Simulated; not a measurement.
A plane-wave DFT run (scalar-relativistic PAW potentials unless the input names others): input and command.

```yaml
crystal:
  lattice:
    - [3.9562494449, 0.0, 0.0]
    - [0.0, 3.9562494449, 0.0]
    - [0.0, 0.0, 3.9562494449]
  atoms:
    - { symbol: Ta, position: [0.5, 0.5, 0.5] }
    - { symbol: O, position: [0.0, 0.5, 0.5], spin: 1.0 }
    - { symbol: O, position: [0.5, 0.5, 0.0], spin: 1.0 }
    - { symbol: O, position: [0.5, 0.0, 0.5], spin: 1.0 }
basis:
  ecutwfc: 500
kpoints:
  mp_grid: { grid: [10, 10, 10] }
hamiltonian:
  xc: r2scan
  hubbard: { sites: [{ species: Ta, l: d, u_eff: 6.0 }], double_counting: fll }
scf:
  occupations: { method: gaussian, width: 0.1 }
output:
  forces: true
  eigenvalues: true
  stress: true
magnetization:
  spin_polarized: true
```

```bash
dft run input.yaml --threads 1 --pin off --max-ram 2560MiB --backend cpu --events-out ev --progress --plain --runs-dir out
```

Abridged log:
```
Ta: projections on atomic orbitals take those of the free atom [Kr 4d10 4f14] 5s2 5p6 5d3 6s2, of charge +0.00 (hamiltonian.pseudopotentials.projection_atoms); the dataset's partial waves leave at most 6.0e-5 of an orbital's norm unspanned inside its sphere
O: projections on atomic orbitals take those of the free atom [He] 2s2 2p4, of charge +0.00 (hamiltonian.pseudopotentials.projection_atoms); the dataset's partial waves leave at most 1.9e-8 of an orbital's norm unspanned inside its sphere
Pseudopotentials: kind: paw
Pseudopotential: Ta, paw, valence charge 13, recommended cutoff 500 eV (meta_gga)
Pseudopotential: O, paw, valence charge 6, recommended cutoff 500 eV (meta_gga)
Functional definition: r2SCAN
Crystal: 4 atoms, lattice volume = 61.923 Å³
Basis set: ecut = 500 eV, 1575 PW (Γ), exchange–correlation on 120×120×120 points (64 copies of the dense FFT grid, shifted against one another)
Bands: 21, of which v1, the nominal top of the filled ones, is band 16 counted from 1 (15 counted from 0)
Symmetry: 48 space group operations
Space group: Pm-3m (ITA 221), of the structure as read, at distance tolerance 4.0e-5 Å
Magnetic group: BNS 221.92 (UNI 1594), of the structure as read, at distance tolerance 4.0e-5 Å
k-points: 56 of 1000
Initial density: superposition of atomic densities (chi_scale 0.1, normalization cell, long waves kept (reshape's long-wave potential 0.00 eV rms))
Starting moments: Σ|m| = 3 μB on 3 of 4 sites
Initial wavefunctions: pseudopotential atomic-orbital guess
Functional: x = r2scan, c = r2scan; τ floored in thin density (d = 2e-4 eV/Å³)
SCF iter   1: F=—  HF=-11645.678538 eV  |F-HF|=—  |Δ(HF+E_count)|=         —  Δρ=6.56e-2 (↑2.77e-2 ↓6.56e-2) dr2=2.55e0  dr2_τ=1.38e-1  dr2_m=7.26e-1  M=1.000 μB ∫|m|=1.515 μB  β_m=0.30  ethr=3.10e-3  ⟨swp⟩=5.6  Hψ=11361  notcnv=0
spin=Collinear: Kerker preconditioning applied to the charge; magnetization (m = ρ↑ − ρ↓) channel mixes plain (no charge-response kernel on spin).
SCF iter   2: F=—  HF=-11645.714264 eV  |F-HF|=—  |Δ(HF+E_count)|=   3.57e-2  Δρ=4.37e-2 (↑2.34e-2 ↓4.37e-2) dr2=1.04e0  dr2_τ=2.04e-2  dr2_m=3.79e-1  M=1.000 μB ∫|m|=1.471 μB  β_m=0.30  ethr=3.10e-3  ⟨swp⟩=2.9  Hψ=4936  notcnv=0  defer=121  κ⁻¹=1.0e0(r=1)
SCF iter   3: F=—  HF=-11645.879020 eV  |F-HF|=—  |Δ(HF+E_count)|=   1.65e-1  Δρ=2.28e-2 (↑2.28e-2 ↓2.14e-2) dr2=1.90e-1  dr2_τ=1.22e-2  dr2_m=1.98e-1  M=1.000 μB ∫|m|=1.472 μB  β_m=0.30  ethr=3.10e-3  ⟨swp⟩=2.0  Hψ=3820  notcnv=0  defer=121  κ⁻¹=7.4e-3(r=2)
SCF iter   4: F=—  HF=-11645.992594 eV  |F-HF|=—  |Δ(HF+E_count)|=   1.14e-1  Δρ=1.47e-2 (↑1.23e-2 ↓1.47e-2) dr2=2.92e-2  dr2_τ=1.95e-3  dr2_m=1.01e-1  M=1.000 μB ∫|m|=1.441 μB  β_m=0.30  ethr=6.11e-4  ⟨swp⟩=2.5  Hψ=2985  notcnv=0  defer=121  κ⁻¹=9.8e-4(r=3)
SCF iter   5: F=—  HF=-11646.033991 eV  |F-HF|=—  |Δ(HF+E_count)|=   4.14e-2  Δρ=1.07e-2 (↑1.07e-2 ↓9.25e-3) dr2=1.45e-2  dr2_τ=8.87e-4  dr2_m=5.37e-2  M=1.000 μB ∫|m|=1.428 μB  β_m=0.30  ethr=9.43e-5  ⟨swp⟩=2.3  Hψ=3904  notcnv=0  defer=117  κ⁻¹=4.2e-4(r=4)
SCF iter   6: F=—  HF=-11646.060725 eV  |F-HF|=—  |Δ(HF+E_count)|=   2.67e-2  Δρ=7.49e-3 (↑6.90e-3 ↓7.49e-3) dr2=1.21e-3  dr2_τ=4.76e-4  dr2_m=2.86e-2  M=1.000 μB ∫|m|=1.411 μB  β_m=0.30  ethr=4.68e-5  ⟨swp⟩=2.8  Hψ=3770  notcnv=0  defer=116  κ⁻¹=4.1e-6(r=5)
SCF iter   7: F=—  HF=-11646.072636 eV  |F-HF|=—  |Δ(HF+E_count)|=   1.19e-2  Δρ=5.60e-3 (↑5.03e-3 ↓5.60e-3) dr2=8.02e-4  dr2_τ=2.75e-4  dr2_m=1.56e-2  M=1.000 μB ∫|m|=1.400 μB  β_m=1.20  ethr=3.92e-6  ⟨swp⟩=2.2  Hψ=3383  notcnv=0  defer=116
Mixer restart at iter 7: flushing history
spin-set hold released at iteration 7 (site moments contracting): the magnetisation degrees of freedom join the quasi-Newton model from the next iteration; the mixer history was flushed
SCF iter   8: F=—  HF=-11646.083219 eV  |F-HF|=—  |Δ(HF+E_count)|=   1.06e-2  Δρ=8.70e-4 (↑8.70e-4 ↓8.00e-4) dr2=5.63e-4  dr2_τ=4.88e-5  dr2_m=1.58e-4  M=1.000 μB ∫|m|=1.374 μB  β_m=1.20  ethr=2.59e-6  ⟨swp⟩=2.8  Hψ=4189  notcnv=0  defer=116  κ⁻¹=1.0e0(r=1)
   ...
SCF iter  17: F=—  HF=-11646.088463 eV  |F-HF|=—  |Δ(HF+E_count)|=   4.18e-7  Δρ=7.29e-6 (↑7.29e-6 ↓7.02e-6) dr2=7.60e-8  dr2_τ=1.68e-9  dr2_m=2.34e-10  M=1.000 μB ∫|m|=1.345 μB  β_m=1.20  ethr=3.23e-10  ⟨swp⟩=9.7  Hψ=9461  notcnv=0  κ⁻¹=1.3e-5(r=8)
SCF iter  18: F=-11646.088463 eV  HF=-11646.088463 eV  |F-HF|=3.45e-8  |Δ(HF+E_count)|=   1.38e-7  Δρ=3.31e-6 (↑2.78e-6 ↓3.31e-6) dr2=1.59e-8  dr2_τ=3.33e-10  dr2_m=5.87e-10  M=1.000 μB ∫|m|=1.345 μB  ethr=2.45e-10  ⟨swp⟩=5.0  Hψ=8477  notcnv=0
SCF 1 converged in 18 iterations: F = -11646.088463 eV  dr2 = 1.59e-8
Symmetry: 12 space group operations
k-points: 116 of 1000
Initial density: read from a saved state, or passed on in memory by an earlier SCF of this step, an earlier step, the calling program or the single point that the run made first
Starting moments: Σ|m| = 3 μB on 3 of 4 sites; this step starts from the density that it was given
SCF iter   1: F=—  HF=-11644.930188 eV  |F-HF|=—  |Δ(HF+E_count)|=         —  Δρ=1.49e-2 (↑3.28e-6 ↓1.49e-2) dr2=9.07e-2  dr2_τ=3.29e-3  dr2_m=3.14e-2  M=1.000 μB ∫|m|=1.583 μB  ethr=3.23e-6  ⟨swp⟩=1.0  Hψ=38044  notcnv=0
SCF iter   2: F=—  HF=-11646.094920 eV  |F-HF|=—  |Δ(HF+E_count)|=         —  Δρ=3.49e-3 (↑2.99e-3 ↓3.49e-3) dr2=2.58e-2  dr2_τ=6.08e-4  dr2_m=2.00e-4  M=1.000 μB ∫|m|=1.346 μB  ethr=3.23e-6  ⟨swp⟩=1.0  Hψ=27117  notcnv=0
SCF iter   3: F=—  HF=-11646.088434 eV  |F-HF|=—  |Δ(HF+E_count)|=   6.49e-3  Δρ=4.05e-4 (↑1.79e-4 ↓4.05e-4) dr2=8.30e-5  dr2_τ=2.02e-6  dr2_m=2.24e-5  M=1.000 μB ∫|m|=1.344 μB  ethr=3.23e-6  ⟨swp⟩=1.0  Hψ=12670  notcnv=0
SCF iter   4: F=—  HF=-11646.088463 eV  |F-HF|=—  |Δ(HF+E_count)|=   2.91e-5  Δρ=8.01e-6 (↑3.77e-6 ↓8.01e-6) dr2=2.85e-8  dr2_τ=1.54e-9  dr2_m=6.21e-9  M=1.000 μB ∫|m|=1.345 μB  ethr=3.23e-10  ⟨swp⟩=3.0  Hψ=14999  notcnv=0
SCF iter   5: F=-11646.088463 eV  HF=-11646.088463 eV  |F-HF|=1.80e-10  |Δ(HF+E_count)|=   1.24e-8  Δρ=6.77e-7 (↑6.77e-7 ↓5.02e-7) dr2=3.62e-10  dr2_τ=1.85e-11  dr2_m=5.83e-11  M=1.000 μB ∫|m|=1.345 μB  ethr=9.18e-11  ⟨swp⟩=1.0  Hψ=12961  notcnv=0
SCF iter   6: F=-11646.088463 eV  HF=-11646.088463 eV  |F-HF|=1.62e-10  |Δ(HF+E_count)|=  3.64e-12  Δρ=6.69e-7 (↑6.69e-7 ↓4.99e-7) dr2=3.56e-10  dr2_τ=1.82e-11  dr2_m=5.75e-11  M=1.000 μB ∫|m|=1.345 μB  ethr=1.17e-12  ⟨swp⟩=1.0  Hψ=16507  notcnv=0
SCF 2 converged in 6 iterations: F = -11646.088463 eV  dr2 = 3.56e-10
an SCF from another whole filling of 1 corrected shell (1 electron), with 36 of the crystal's symmetry operations given up (116 k-points in place of 56), reached no lower state that the run goes on to. This is no proof of a minimum. Whole fillings of corrected shells: 1 of 1 tried, 0 with no close
this state was not tested for a lower state beside it, because the mixer in use, unlike msr1, does not test its closes by its own steps (another_mixer; see scf.mixing.algorithm and scf.lower_state_search)
SCF converged after 18 iterations
Magnetization: 1.0000 μB (16.0000 up, 15.0000 down)
Absolute magnetization: 1.3448 μB (∫|ρ↑−ρ↓|, with the PAW one-centre terms)
Spin contamination: 0.0187 ħ² per cell (⟨S²⟩ above its minimum at these occupations)
Per-site moments (μB) at R_I (Å): [(-0.06398277, 0.81597644), (0.35469764, 0.81597644), (0.35469764, 0.81597644), (0.35469764, 0.81597644)]
Free energy (F): -11646.088463 eV
Harris-Foulkes:  -11646.088463 eV  (|F-HF|=3.45e-8)
Internal energy: -11646.077121 eV  (E = F + TS)
E sigma→0 (E₀):  -11646.082792 eV
Entropy (-TS):   -0.011341 eV (-2.835 meV/atom)
Fermi energy:    4.099260 eV
--- Forces (eV/Å), atoms counted from 1 ---
  atom   1  Ta     0.00000000     0.00000000     0.00000000
  atom   2  O      0.00000000     0.00000000     0.00000000
  atom   3  O      0.00000000     0.00000000     0.00000000
  atom   4  O      0.00000000     0.00000000     0.00000000
--- Stress (GPa, compression-positive) ---
       -1.889570       0.000000       0.000000
        0.000000      -1.889570       0.000000
        0.000000       0.000000      -1.889570
  P = ⅓ Tr σ = -1.8896 GPa (-18.896 kbar)
Occupation matrices written to <dir>
```

Apart from outputs and empty bands, the input differs from a reference run on usual settings in hamiltonian.hubbard: not typed → {"sites": [{"species": "Ta", "l": "d", "u_eff": 6.0}], "double_counting": "fll"}. The reference, at the same geometry (not necessarily relaxed), gave pressure -4.24 GPa, largest force 0.000 eV/Å, no gap on the mesh. 

It took 3.3 min on 1 thread of Arm Neoverse V1 (shared host), peak memory 1.1 GiB.